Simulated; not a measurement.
Ba (bcc (W type), space group No. 229), a = b = c = 4.751 Å, α = β = γ = 90.00°; the cell used has 1 atom.

Relaxed with LDA in a plane-wave PAW code. Indices refer to the conventional cell of Im-3m, a = b = c = 4.751 Å, α = β = γ = 90.00°.

Problem. Simulate the powder diffraction pattern (neutron, λ = 1.5401 Å; lines above 1 %) up to 2θ = 90°.

Solution. Simulated powder pattern, neutron, λ = 1.5401 Å (kinematic, ideal powder, no thermal factors, coherent scattering alone; the 30 strongest lines at most, above 1 %, up to 2θ = 90°):

```
2θ (°)  d (Å)  I/Imax (%)          hkl
------  -----  ----------  -----------
26.50   3.360         100        (110)
37.83   2.376          26        (200)
46.78   1.940          71        (211)
54.57   1.680          27        (220)
61.66   1.502          45        (310)
68.31   1.372          13        (222)
74.66   1.270          70        (321)
80.83   1.188         8.0        (400)
86.88   1.120          45  (411)+(330)
```

The LDA relaxation kept the symmetry of its start. The volume lies 14 % below the measured one (static lattice; 0 K; as given in Gábor I. Csonka, John P. Perdew, Adrienn Ruzsinszky et al., Physical Review B (2009), arXiv:0903.4037). Spin–orbit coupling is left out wherever it is not named.

Potentials: the earlier of the program's two PAW sets. The files were generated under PBE; for other functionals the program regenerates the frozen cores, and for LDA and PBEsol the local potential too.
